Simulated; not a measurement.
# NaC (quartet): wave-function methods side by side at distance C1–Na2 = 3.643 Å, cc-pVTZ

Aim: climb from Hartree-Fock through coupled cluster and multireference methods for NaC (quartet) at one geometry and basis, and see what each rung misses.

Computed with an electronic-structure code, Gaussian basis. Level: cc-pVTZ, core rule «outside noble gas», up to 6 orbitals frozen.

Plan: UHF; CCSD(T) on ROHF; CCSD(T) on UHF; BCCD(T) on ROHF; CISD as a restricted active space (open shells left free, so some higher excitations enter); CCSDT(Q) on ROHF; CCSDT(Q) on UHF; CASSCF and MRCISD+Q, 5 electrons in 5 orbitals; CASSCF and NEVPT2, 5 electrons in 5 orbitals; Full CI.

55 further runs of the same task are left out: 42 for a known fault of the program, 10 that didn't finish, 3 set aside as unsound or not needed. Runs told in other sessions of the task aren't counted.

## 1. What is computed

The geometry derives from a PBE0/def2-TZVP stationary point (not a proven minimum). One bond is set to the value named and the two fragments are kept rigid.

2 atoms, charge 0, spin multiplicity 4.

Atoms are counted from 1 here; the program's logs count them from 0.

No contacts short enough for the rule that draws bonds.

In the tables R marks a restricted open-shell determinant and U an unrestricted one; 'pair' is the active space of 5 electrons in 5 orbitals; energies count from the table's Hartree-Fock row.

## 2. UHF

in.yaml

```yaml
crystal:
  periodic: [false, false, false]
  atoms:
    - {symbol: C, position_ang: [0.000000, 0.000000, 0.000000]}
    - {symbol: Na, position_ang: [0.000000, 0.000000, 3.643000]}
basis:
  gaussian: {orbitals: cc-pVTZ}
magnetization: {spin_polarized: true, initial_magnetization: 3}
hamiltonian: {xc: hf}
output: {orbitals: {seedname: orbitals}}
```

Run with:

```
$ dft run in.yaml --threads 1 --pin off --events-out ev --progress --plain --max-ram 2393MiB
```

Output:

```text
Functional definition: HF
  name "HF"
  cite "Fock, Z. Phys. 61, 126 (1930) doi:10.1007/BF01340294"
  parent pbe
  exchange = exact_x
  correlation = 0
544 factors; their error is unknown
mean field evaluation 1: about -5428.4883 eV, gradient 1.1e1 eV
mean field evaluation 2: about -5429.4436 eV, gradient 4.2e0 eV
mean field evaluation 4: about -5429.6096 eV, gradient 8.4e-1 eV
mean field evaluation 8: about -5429.6569 eV, gradient 7.3e-1 eV
mean field evaluation 16: about -5430.1008 eV, gradient 7.8e-5 eV
mean field evaluation 32: about -5430.0334 eV, gradient 1.7e-1 eV
mean field evaluation 64: about -5427.8951 eV, gradient 1.0e1 eV
mean field evaluation 96: about -5428.2362 eV, gradient 2.7e0 eV
mean field evaluation 128: about -5429.7007 eV, gradient 6.8e-1 eV
mean field -5430.10078269 eV, -199.5525231093 hartree, gradient 7.9e-6 eV, S^2 3.760294; 4 other end points of the search recorded, 0 dependent functions left out
reference -5430.10078269 eV, -199.5525231093 hartree; 10, 7 occupied and 54, 57 virtual orbitals, 544 factors
Total energy: -5430.10078269 eV, -199.5525231093 hartree
```

It took 1.1 s on 1 thread of Arm Neoverse V1, shared host.

From the report: ⟨S²⟩ of the determinant 3.760 (pure quartet: 3.75).

## 3. CCSD(T) on ROHF

in.yaml

```yaml
crystal:
  periodic: [false, false, false]
  atoms:
    - {symbol: C, position_ang: [0.000000, 0.000000, 0.000000]}
    - {symbol: Na, position_ang: [0.000000, 0.000000, 3.643000]}
basis:
  gaussian: {orbitals: cc-pVTZ}
magnetization: {spin_polarized: false, initial_magnetization: 3}
correlation: {method: ccsd_t, electrons: outside_noble_gas}
```

The command is unchanged.

Output (excerpt; [...] marks lines left out):

```text
Functional definition: HF
  name "HF"
  cite "Fock, Z. Phys. 61, 126 (1930) doi:10.1007/BF01340294"
  parent pbe
[...]
365 factors; integrals over basis functions are off by at most 1.5e-3 eV
[...]
mean field -5429.99054187 eV, -199.5484718340 hartree, gradient 7.8e-6 eV, S^2 3.750000; 19 other end points of the search recorded, 0 dependent functions left out
[...]
determinant -5429.99054187 eV, -199.5484718340 hartree, with singles and doubles -5432.87675182 eV, -199.6545380934 hartree
determinant -5429.80701447 eV, -199.5417273266 hartree, with singles and doubles -5432.39572078 eV, -199.6368605288 hartree
determinant -5427.94702860 eV, -199.4733741065 hartree, with singles and doubles -5430.52802849 eV, -199.5682241028 hartree
determinant -5427.80451657 eV, -199.4681368858 hartree, with singles and doubles -5430.39695562 eV, -199.5634072637 hartree
[...]
determinant -5427.59670463 eV, -199.4604999380 hartree, with singles and doubles -5430.22844124 eV, -199.5572144744 hartree
determinant -5427.13439022 eV, -199.4435101966 hartree, with singles and doubles -5429.94117743 eV, -199.5466577242 hartree
determinant -5429.99054187 eV, -199.5484718340 hartree, with singles and doubles -5432.87882785 eV, -199.6546143860 hartree
determinant -5429.80701447 eV, -199.5417273266 hartree, with singles and doubles -5432.33878012 eV, -199.6347679981 hartree
[...]
6 core orbitals not correlated: weight in the atoms' cores, before any rotation towards them, 1.000 or more for the frozen orbitals, at most 0.000 for the correlated occupied ones
reference -5429.99054187 eV, -199.5484718340 hartree; 4, 1 occupied and 54, 57 virtual orbitals, 365 factors
second order -2.09077288 eV of doubles, -0.06760981 eV of singles
cycle   1  -2.88828456 eV  change    1.4e-6 eV  update   4.1e-6
perturbative correction -0.09363248 eV, -0.0034409301 hartree
Total energy: -5432.97245891 eV, -199.6580552640 hartree
```

Wall time 9 s (1 thread of Arm Neoverse V1, shared host).

From the report: correlation -2.9819 eV; T1 0.137; largest double amplitude 0.04.

## 4. CCSD(T) on UHF

in.yaml, as its differences from that of step 3:

```diff
@@ -7,3 +7,3 @@
   gaussian: {orbitals: cc-pVTZ}
-magnetization: {spin_polarized: false, initial_magnetization: 3}
+magnetization: {spin_polarized: true, initial_magnetization: 3}
 correlation: {method: ccsd_t, electrons: outside_noble_gas}
```

Same command.

Output (excerpt; [...] marks lines left out):

```text
Functional definition: HF
  name "HF"
  cite "Fock, Z. Phys. 61, 126 (1930) doi:10.1007/BF01340294"
  parent pbe
[...]
365 factors; integrals over basis functions are off by at most 1.5e-3 eV
[...]
mean field -5430.10131968 eV, -199.5525428432 hartree, gradient 2.1e-6 eV, S^2 3.760294; 21 other end points of the search recorded, 0 dependent functions left out
determinant -5430.10131968 eV, -199.5525428432 hartree, with singles and doubles -5432.87113941 eV, -199.6543318410 hartree
determinant -5429.94165766 eV, -199.5466753723 hartree, with singles and doubles -5432.39560706 eV, -199.6368563494 hartree
determinant -5428.82104361 eV, -199.5054935655 hartree, with singles and doubles -5431.84150976 eV, -199.6164936493 hartree
determinant -5428.07895428 eV, -199.4782222858 hartree, with singles and doubles -5430.52450415 eV, -199.5680945859 hartree
[...]
determinant -5427.72859591 eV, -199.4653468530 hartree, with singles and doubles -5430.22651665 eV, -199.5571437472 hartree
determinant -5427.24945754 eV, -199.4477388427 hartree, with singles and doubles -5429.94249531 eV, -199.5467061555 hartree
determinant -5430.10131968 eV, -199.5525428432 hartree, with singles and doubles -5432.87928874 eV, -199.6546313232 hartree
determinant -5429.94165766 eV, -199.5466753723 hartree, with singles and doubles -5432.34433545 eV, -199.6349721526 hartree
6 core orbitals not correlated: weight in the atoms' cores, before any rotation towards them, 1.000 or more for the frozen orbitals, at most 0.000 for the correlated occupied ones
reference -5430.10131968 eV, -199.5525428432 hartree; 4, 1 occupied and 54, 57 virtual orbitals, 365 factors
second order -2.01802627 eV of doubles, -0.00000000 eV of singles
cycle   1  -2.77796786 eV  change    1.2e-6 eV  update   3.9e-6
perturbative correction -0.09212750 eV, -0.0033856232 hartree
Total energy: -5432.97141503 eV, -199.6580169022 hartree
```

Run time: 8.5 s. Hardware: 1 thread of Arm Neoverse V1, shared host.

From the report: ⟨S²⟩ of the determinant 3.760 (pure quartet: 3.75); correlation -2.8701 eV; T1 0.150; largest double amplitude 0.04.

## 5. BCCD(T) on ROHF

in.yaml

```yaml
crystal:
  periodic: [false, false, false]
  atoms:
    - {symbol: C, position_ang: [0.000000, 0.000000, 0.000000]}
    - {symbol: Na, position_ang: [0.000000, 0.000000, 3.643000]}
basis:
  gaussian: {orbitals: cc-pVTZ}
magnetization: {spin_polarized: false, initial_magnetization: 3}
correlation: {method: bccd_t, electrons: outside_noble_gas}
```

Same command.

Output (excerpt; [...] marks lines left out):

```text
Functional definition: HF
  name "HF"
  cite "Fock, Z. Phys. 61, 126 (1930) doi:10.1007/BF01340294"
  parent pbe
[...]
365 factors; integrals over basis functions are off by at most 1.5e-3 eV
[...]
mean field -5429.99054187 eV, -199.5484718340 hartree, gradient 7.8e-6 eV, S^2 3.750000; 19 other end points of the search recorded, 0 dependent functions left out
[...]
determinant -5429.99054187 eV, -199.5484718340 hartree, with singles and doubles -5432.87675182 eV, -199.6545380934 hartree
determinant -5429.80701447 eV, -199.5417273266 hartree, with singles and doubles -5432.39572078 eV, -199.6368605288 hartree
determinant -5427.94702860 eV, -199.4733741065 hartree, with singles and doubles -5430.52802849 eV, -199.5682241028 hartree
determinant -5427.80451657 eV, -199.4681368858 hartree, with singles and doubles -5430.39695562 eV, -199.5634072637 hartree
[...]
determinant -5427.13439022 eV, -199.4435101966 hartree, with singles and doubles -5429.94117743 eV, -199.5466577242 hartree
determinant -5429.99054187 eV, -199.5484718340 hartree, with singles and doubles -5432.87882785 eV, -199.6546143860 hartree
determinant -5429.80701447 eV, -199.5417273266 hartree, with singles and doubles -5432.33878012 eV, -199.6347679981 hartree
[...]
6 core orbitals not correlated: weight in the atoms' cores, before any rotation towards them, 1.000 or more for the frozen orbitals, at most 0.000 for the correlated occupied ones
reference -5429.99054187 eV, -199.5484718340 hartree; 4, 1 occupied and 54, 57 virtual orbitals, 365 factors
second order -2.09077288 eV of doubles, -0.06760981 eV of singles
cycle   1  -2.93296758 eV  change   -4.5e-2 eV  update   6.2e-2
[...]
cycle  15  -2.87760790 eV  change    1.5e-7 eV  update   2.3e-6
perturbative correction -0.11224164 eV, -0.0041248043 hartree
Total energy: -5432.98039141 eV, -199.6583467780 hartree
```

Wall time 9.5 s (1 thread of Arm Neoverse V1, shared host).

From the report: correlation -2.9898 eV; largest double amplitude 0.03.

## 6. CISD as a restricted active space (open shells left free, so some higher excitations enter)

in.yaml, as its differences from that of step 5:

```diff
@@ -8,2 +8,2 @@
 magnetization: {spin_polarized: false, initial_magnetization: 3}
-correlation: {method: bccd_t, electrons: outside_noble_gas}
+correlation: {active_space: {ras: {orbitals: [1, 3, 54], electrons: 5, max_holes: 2, max_particles: 2}, fixed_orbitals: true}}
```

Same command.

Output (excerpt; [...] marks lines left out):

```text
Functional definition: HF
  name "HF"
  cite "Fock, Z. Phys. 61, 126 (1930) doi:10.1007/BF01340294"
  parent pbe
[...]
365 factors; integrals over basis functions are off by at most 1.5e-3 eV
[...]
mean field -5429.99054187 eV, -199.5484718340 hartree, gradient 7.8e-6 eV, S^2 3.750000; 15 other end points of the search recorded, 0 dependent functions left out
reference -5429.99054187 eV, -199.5484718340 hartree; 10, 7 occupied and 54, 57 virtual orbitals, 365 factors
state -5432.78218183 eV, -199.6510627103 hartree
Total energy: -5432.78218183 eV, -199.6510627103 hartree
```

It took 3.9 s on 1 thread of Arm Neoverse V1, shared host.

From the report: 12,030 determinants.

## 7. CCSDT(Q) on ROHF

in.yaml, as its differences from that of step 6:

```diff
@@ -8,2 +8,2 @@
 magnetization: {spin_polarized: false, initial_magnetization: 3}
-correlation: {active_space: {ras: {orbitals: [1, 3, 54], electrons: 5, max_holes: 2, max_particles: 2}, fixed_orbitals: true}}
+correlation: {method: ccsdt_q, electrons: outside_noble_gas}
```

The command is unchanged.

Output (excerpt; [...] marks lines left out):

```text
Functional definition: HF
  name "HF"
  cite "Fock, Z. Phys. 61, 126 (1930) doi:10.1007/BF01340294"
  parent pbe
[...]
684 factors; integrals over basis functions are off by at most 1.9e-7 eV
[...]
mean field -5429.99055021 eV, -199.5484721406 hartree, gradient 7.9e-6 eV, S^2 3.750000; 19 other end points of the search recorded, 0 dependent functions left out
[...]
determinant -5429.99055021 eV, -199.5484721406 hartree, with singles and doubles -5432.87678261 eV, -199.6545392249 hartree
determinant -5429.80702045 eV, -199.5417275463 hartree, with singles and doubles -5432.39573560 eV, -199.6368610733 hartree
determinant -5427.94705775 eV, -199.4733751778 hartree, with singles and doubles -5430.52806894 eV, -199.5682255896 hartree
determinant -5427.80455623 eV, -199.4681383433 hartree, with singles and doubles -5430.39698228 eV, -199.5634082434 hartree
[...]
determinant -5427.13454852 eV, -199.4435160141 hartree, with singles and doubles -5429.94131456 eV, -199.5466627638 hartree
determinant -5429.99055021 eV, -199.5484721406 hartree, with singles and doubles -5432.87883659 eV, -199.6546147070 hartree
determinant -5429.80702045 eV, -199.5417275463 hartree, with singles and doubles -5432.33878999 eV, -199.6347683606 hartree
6 core orbitals not correlated: weight in the atoms' cores, before any rotation towards them, 1.000 or more for the frozen orbitals, at most 0.000 for the correlated occupied ones
reference -5429.99055021 eV, -199.5484721406 hartree; 4, 1 occupied and 54, 57 virtual orbitals, 684 factors
second order -2.09077969 eV of doubles, -0.06760983 eV of singles
cycle   1  -2.53733869 eV  change   -3.8e-1 eV  update   8.4e-2
[...]
cycle  25  -3.01391927 eV  change    1.1e-7 eV  update   4.0e-7
perturbative correction -0.00525353 eV, -0.0001930636 hartree
Total energy: -5433.00972302 eV, -199.6594246946 hartree
```

Run time: 37 s. Hardware: 1 thread of Arm Neoverse V1, shared host; peak memory 0.36 GiB.

From the report: correlation -3.0192 eV; T1 0.146; largest double amplitude 0.05.

(Part 1 of 2 ends here.)
